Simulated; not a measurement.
### Question
SnSe in space group Pnma (No. 62; Se on 4c, Sn on 4c) is relaxed with plane-wave PAW LDA. What lattice parameters of the conventional cell result?

### Answer
a = 11.334 Å, b = 4.118 Å, c = 4.312 Å.

### Question
Give the free coordinates with the occupied sites.

### Answer
In one choice of origin and axes:

| atom | site | symmetry | x | y | z |
|---|---|---|---|---|---|
| Se | 4c | .m. | 0.3577 | 0.2500 | 0.0243 |
| Sn | 4c | .m. | 0.1177 | 0.2500 | 0.0940 |

### Question
Is it a metal or does it have a gap at this level?

### Answer
A gap of 0.33 eV, indirect.

Measured, for comparison: gap (eV) 0.91 [compiled measured gap; temperature not stated; as given in Manish Kothakonda, Aaron D. Kaplan, Eric B. Isaacs et al., ACS Materials Au (2022), arXiv:2208.02841] against 0.33 (no spin–orbit coupling). The calculation is for a static lattice.

The LDA relaxation kept the symmetry of its start; of distortions, only those at the zone centre were tested. A crystal of weakly bound layers computed without a dispersion correction: the cell and the soft elastic constants depend strongly on that. Scalar-relativistic: spin–orbit coupling is off unless named, which matters more the heavier the elements.

Potentials: the later of the program's two PAW sets.
